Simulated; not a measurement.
Li2S (anti-fluorite, Fm-3m), plane-wave PAW PBE, all energies at zero smearing, with the estimated change up to a 700 eV cutoff added, with one set of potentials and settings (totals compare only within such a set). Cell of 3 atoms (2 Li, 1 S): -1315.507 eV.

| element | reference phase | E (eV/atom) |
|---|---|---|
| Li | Fm-3m, 1 atoms in the cell | -204.6902 |
| S | Fddd, 32 atoms in the cell | -902.0599 |

Formation energy per atom, worked out: (-1315.507 − 2×(-204.6902) − 1×(-902.0599))/3 = -1.356 eV/atom (-131 kJ per mol of atoms), at 0 K, without zero-point energy or fitted corrections.

Measured, for comparison: ΔH_f (eV/atom) -1.52 [room temperature; 298 K; as given in Yubo Zhang, Daniil A. Kitchaev, Julia Yang et al., npj Computational Materials (2018), doi:10.1038/s41524-018-0065-z] against -1.36. The calculation is for a static lattice.

The cell was relaxed with PBE under the symmetry of its start. The references are the lowest solids computed at this level, not always the standard phases.

Potentials: the later of the program's two PAW sets.
